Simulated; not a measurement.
**Cd, first-principles data**

Cd:
```
Cd
1.0
    2.97363     0.00000     0.00000
   -1.48681     2.57524     0.00000
    0.00000     0.00000     5.72442
Cd
2
Direct
  0.33333   0.66667   0.75000
  0.66667   0.33333   0.25000
```

Space group P6_3/mmc (No. 194), hcp (Mg type); conventional cell a = b = 2.974 Å, c = 5.724 Å, α = β = 90.00°, γ = 120.00°.

Method: plane-wave PAW r²SCAN. Structure relaxed to zero pressure with the same functional. Other levels are named where they apply.

**Cell and energy**

* **Volume per atom**: 21.92 Å³
* **Density**: 8.52 g/cm³

**Electronic structure**

- Electronic character = metallic (no gap)
- Density of states at the Fermi level = 0.21 states/eV per atom (mean over ±0.08 eV)

Measured values beside these (the calculation is for a static lattice, so differences also hold thermal and zero-point effects unless the basis says static lattice):

| quantity | measured | r²SCAN | basis and source |
|---|---|---|---|
| V (Å³/atom) | 21.01 | 21.92 | static lattice; 0 K; as given in K. Lejaeghere, V. Van Speybroeck, G. Van Oost et al., Critical reviews in solid state and materials sciences (2013), arXiv:1204.2733 |

The r²SCAN relaxation kept the symmetry of its start. Axis ratios of metals converge slowly with the k-mesh, so a and c are less sure than the volume. Scalar-relativistic: spin–orbit coupling is off unless named, which matters more the heavier the elements.

Potentials: the earlier of the program's two PAW sets. The files were generated under PBE; for other functionals the program regenerates the frozen cores, and for LDA and PBEsol the local potential too.
